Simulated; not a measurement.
# BH3O+ (doublet): one geometry, many settings

What do other methods and options give for BH3O+ (doublet) at this geometry, and how long do they take?

Computed with an electronic-structure code, Gaussian basis. Level: the settings change from run to run.

21 further runs of the same task are left out: 1 for a known fault of the program, 6 that didn't finish, 14 set aside as unsound or not needed.

## 1. The system

The geometry is a PBE0/def2-TZVP stationary point (not a proven minimum) of the parent state, kept for this charge and spin.

5 atoms, charge 1, spin multiplicity 2.

Atoms are counted from 1 here; the program's logs count them from 0.

Bond lengths: B1–O2 1.348 Å, B1–H3 1.202 Å, B1–H4 1.196 Å, O2–H5 0.961 Å. Angles: O2–B1–H3 120.6°, O2–B1–H4 116.8°, H3–B1–H4 122.6°, B1–O2–H5 113.5°.

## 2. BCCD(T) on ROHF/STO-3G

Input file in.yaml:

```yaml
crystal:
  periodic: [false, false, false]
  atoms:
    - {symbol: B, position_ang: [0.000000, 0.059110, 0.740549]}
    - {symbol: O, position_ang: [0.000000, -0.099827, -0.597826]}
    - {symbol: H, position_ang: [0.000000, 1.158248, 1.226704]}
    - {symbol: H, position_ang: [0.000000, -0.937399, 1.402080]}
    - {symbol: H, position_ang: [0.000000, 0.729726, -1.082284]}
basis:
  gaussian: {orbitals: STO-3G}
total_charge: 1
magnetization: {spin_polarized: false, initial_magnetization: 1}
correlation: {method: bccd_t, electrons: outside_noble_gas}
scf: {lower_state_search: off}
```

Launch:

```bash
$ dft run in.yaml --threads 1 --pin off --events-out ev --progress --plain --max-ram 2393MiB
```

Output:

```text
Functional definition: HF
  name "HF"
  cite "Fock, Z. Phys. 61, 126 (1930) doi:10.1007/BF01340294"
  parent pbe
  exchange = exact_x
  correlation = 0
these checks for a lower state are left out or cut short: stability, starts, cluster_reference, orbital_swaps, neighbouring_geometries, increment
174 factors; integrals over basis functions are off by at most 7.3e-5 eV
mean field evaluation 1: about -2705.6534 eV, gradient 3.5e1 eV
mean field evaluation 2: about -2705.6823 eV, gradient 3.5e1 eV
mean field evaluation 4: about -2710.4047 eV, gradient 3.4e0 eV
mean field evaluation 8: about -2710.9823 eV, gradient 1.4e0 eV
mean field evaluation 16: about -2711.0617 eV, gradient 1.4e-3 eV
mean field -2711.06167065 eV, -99.6296787729 hartree, gradient 6.3e-6 eV, S^2 0.750000; 0 other end points of the search recorded, 0 dependent functions left out
2 core orbitals not correlated: weight in the atoms' cores, before any rotation towards them, 1.000 or more for the frozen orbitals, at most 0.000 for the correlated occupied ones
reference -2711.06167065 eV, -99.6296787729 hartree; 6, 5 occupied and 5, 6 virtual orbitals, 174 factors
second order -1.84214982 eV of doubles, -0.03426368 eV of singles
cycle   1  -2.33847900 eV  change   -4.6e-1 eV  update   7.9e-2
cycle   2  -2.68232864 eV  change   -3.4e-1 eV  update   5.6e-2
cycle   3  -2.89162473 eV  change   -2.1e-1 eV  update   4.2e-2
cycle   4  -2.93333517 eV  change   -4.2e-2 eV  update   2.7e-2
cycle   5  -2.84405047 eV  change    8.9e-2 eV  update   1.4e-2
cycle   6  -2.90468787 eV  change   -6.1e-2 eV  update   6.7e-3
cycle   7  -2.86030538 eV  change    4.4e-2 eV  update   4.6e-3
cycle   8  -2.86853429 eV  change   -8.2e-3 eV  update   2.2e-3
cycle   9  -2.87152740 eV  change   -3.0e-3 eV  update   9.7e-4
cycle  10  -2.87558246 eV  change   -4.1e-3 eV  update   4.7e-4
cycle  11  -2.87461127 eV  change    9.7e-4 eV  update   1.4e-4
cycle  12  -2.87485748 eV  change   -2.5e-4 eV  update   5.2e-5
cycle  13  -2.87491351 eV  change   -5.6e-5 eV  update   2.0e-5
cycle  14  -2.87490977 eV  change    3.7e-6 eV  update   8.6e-6
perturbative correction -0.14344790 eV, -0.0052716131 hartree
Total energy: -2714.08002832 eV, -99.7406013713 hartree
Checks for a lower state left out: stability, starts, cluster_reference, orbital_swaps, neighbouring_geometries, increment
```

It took 0.33 s on 1 thread of Arm Neoverse V1, shared host.

From the report: correlation -3.0184 eV; largest double amplitude 0.09.

## 3. MP2 on ROHF/cc-pVDZ

Edit in.yaml of step 2 so:

```diff
@@ -9,6 +9,5 @@
 basis:
-  gaussian: {orbitals: STO-3G}
+  gaussian: {orbitals: cc-pVDZ}
 total_charge: 1
 magnetization: {spin_polarized: false, initial_magnetization: 1}
-correlation: {method: bccd_t, electrons: outside_noble_gas}
-scf: {lower_state_search: off}
+correlation: {method: mp2, electrons: all}
```

Launched as before.

Output:

```text
Functional definition: HF
  name "HF"
  cite "Fock, Z. Phys. 61, 126 (1930) doi:10.1007/BF01340294"
  parent pbe
  exchange = exact_x
  correlation = 0
388 factors; integrals over basis functions are off by at most 1.4e-3 eV
mean field evaluation 1: about -2738.6610 eV, gradient 6.0e1 eV
mean field evaluation 2: about -2738.6618 eV, gradient 6.0e1 eV
mean field evaluation 4: about -2745.2644 eV, gradient 1.2e1 eV
mean field evaluation 8: about -2745.5936 eV, gradient 4.8e-1 eV
mean field evaluation 16: about -2745.4009 eV, gradient 2.5e0 eV
mean field evaluation 32: about -2745.4009 eV, gradient 2.5e0 eV
mean field -2745.59591388 eV, -100.8987888033 hartree, gradient 2.9e-6 eV, S^2 0.750000; 6 other end points of the search recorded, 0 dependent functions left out
mean field evaluation 64: about -2745.8498 eV, gradient 2.4e-4 eV
mean field evaluation 96: about -2745.7469 eV, gradient 5.3e-1 eV
reference -2745.59591388 eV, -100.8987888033 hartree; 8, 7 occupied and 35, 36 virtual orbitals, 388 factors
second order -7.64850430 eV of doubles, -0.13168069 eV of singles
Total energy: -2753.37609887 eV, -101.1847053282 hartree
```

Wall time 0.75 s (1 thread of Arm Neoverse V1, shared host).

## 4. BCCD(T) on UHF/cc-pVDZ

Edit in.yaml of step 3 so:

```diff
@@ -11,3 +11,4 @@
 total_charge: 1
-magnetization: {spin_polarized: false, initial_magnetization: 1}
-correlation: {method: mp2, electrons: all}
+magnetization: {spin_polarized: true, initial_magnetization: 1}
+correlation: {method: bccd_t, electrons: all}
+output: {forces: true}
```

The command is unchanged.

Output:

```text
Functional definition: HF
  name "HF"
  cite "Fock, Z. Phys. 61, 126 (1930) doi:10.1007/BF01340294"
  parent pbe
  exchange = exact_x
  correlation = 0
388 factors; integrals over basis functions are off by at most 1.4e-3 eV
mean field evaluation 1: about -2738.7635 eV, gradient 4.3e1 eV
mean field evaluation 2: about -2738.7643 eV, gradient 4.3e1 eV
mean field evaluation 4: about -2745.7669 eV, gradient 3.0e0 eV
mean field evaluation 8: about -2745.8488 eV, gradient 1.4e-1 eV
mean field evaluation 16: about -2745.8353 eV, gradient 8.8e-1 eV
mean field evaluation 32: about -2745.5946 eV, gradient 9.8e-1 eV
mean field evaluation 64: about -2745.5510 eV, gradient 6.3e-1 eV
mean field evaluation 96: about -2745.4730 eV, gradient 1.9e0 eV
mean field evaluation 128: about -2738.1843 eV, gradient 7.8e0 eV
mean field evaluation 160: about -2745.8495 eV, gradient 4.4e-2 eV
mean field evaluation 192: about -2745.8034 eV, gradient 1.9e0 eV
mean field evaluation 224: about -2743.2395 eV, gradient 2.5e-2 eV
mean field -2745.84978162 eV, -100.9081182706 hartree, gradient 2.6e-6 eV, S^2 0.780315; 8 other end points of the search recorded, 0 dependent functions left out
determinant -2745.84978162 eV, -100.9081182706 hartree, with singles and doubles -2753.82498581 eV, -101.2012016190 hartree
determinant -2745.55650574 eV, -100.8973405808 hartree, with singles and doubles -2752.37840585 eV, -101.1480407860 hartree
determinant -2743.24045480 eV, -100.8122272786 hartree, with singles and doubles -2751.19424513 eV, -101.1045236822 hartree
reference -2745.84978162 eV, -100.9081182706 hartree; 8, 7 occupied and 35, 36 virtual orbitals, 388 factors
second order -7.48910652 eV of doubles, -0.00000000 eV of singles
cycle   1  -7.92166401 eV  change   -2.0e-1 eV  update   2.8e-2
cycle   2  -7.93869087 eV  change   -1.7e-2 eV  update   9.6e-3
cycle   3  -7.94149163 eV  change   -2.8e-3 eV  update   4.3e-3
cycle   4  -7.93848297 eV  change    3.0e-3 eV  update   3.0e-3
cycle   5  -7.94028409 eV  change   -1.8e-3 eV  update   2.2e-3
cycle   6  -7.94022641 eV  change    5.8e-5 eV  update   1.3e-3
cycle   7  -7.93978806 eV  change    4.4e-4 eV  update   4.5e-4
cycle   8  -7.93962217 eV  change    1.7e-4 eV  update   1.9e-4
cycle   9  -7.93960998 eV  change    1.2e-5 eV  update   1.0e-4
cycle  10  -7.93956123 eV  change    4.9e-5 eV  update   5.2e-5
cycle  11  -7.93959197 eV  change   -3.1e-5 eV  update   2.6e-5
cycle  12  -7.93959627 eV  change   -4.3e-6 eV  update   9.9e-6
cycle  13  -7.93959646 eV  change   -1.9e-7 eV  update   4.2e-6
cycle  14  -7.93959756 eV  change   -1.1e-6 eV  update   2.3e-6
cycle  15  -7.93959713 eV  change    4.3e-7 eV  update   1.1e-6
cycle  16  -7.93959740 eV  change   -2.7e-7 eV  update   4.5e-7
perturbative correction -0.29086150 eV, -0.0106889629 hartree
the calculation of the forces begins
Total energy: -2754.08024051 eV, -101.2105820562 hartree
Atom 0 at     0.000000     0.059110     0.740549 Å, force     0.000000    -2.074919    -5.236934 eV/Å
Atom 1 at     0.000000    -0.099827    -0.597826 Å, force     0.000000     0.747897     3.938498 eV/Å
Atom 2 at     0.000000     1.158248     1.226704 Å, force     0.000000     1.479087     1.267788 eV/Å
Atom 3 at     0.000000    -0.937399     1.402080 Å, force    -0.000000    -0.819677     1.697019 eV/Å
Atom 4 at     0.000000     0.729726    -1.082284 Å, force     0.000000     0.667612    -1.666371 eV/Å
Dipole moment:    -0.000000     0.375826     0.387813 e Å
```

Wall time 11 s (1 thread of Arm Neoverse V1, shared host).

From the report: ⟨S²⟩ of the determinant 0.780 (pure doublet: 0.75); correlation -8.2305 eV; largest double amplitude 0.05.

## 5. The runs in one table

```
                 level         correlated  functions  energy (eV)    time
BCCD(T) on ROHF/STO-3G  outside noble gas         13   -2714.0800  0.33 s
   MP2 on ROHF/cc-pVDZ                all         43   -2753.3761  0.75 s
BCCD(T) on UHF/cc-pVDZ                all         43   -2754.0802    11 s
```

## 6. Results

| quantity | value |
| --- | --- |
| runs | 3 |
| quickest | BCCD(T) on ROHF/STO-3G, 0.33 s |
| slowest | BCCD(T) on UHF/cc-pVDZ, 11 s |

Total energies in different bases, with other cores or another treatment of relativity can't be set against each other. BCCD(T) on UHF/cc-pVDZ took 32 times as long as BCCD(T) on ROHF/STO-3G; the jobs differ in more than the method.
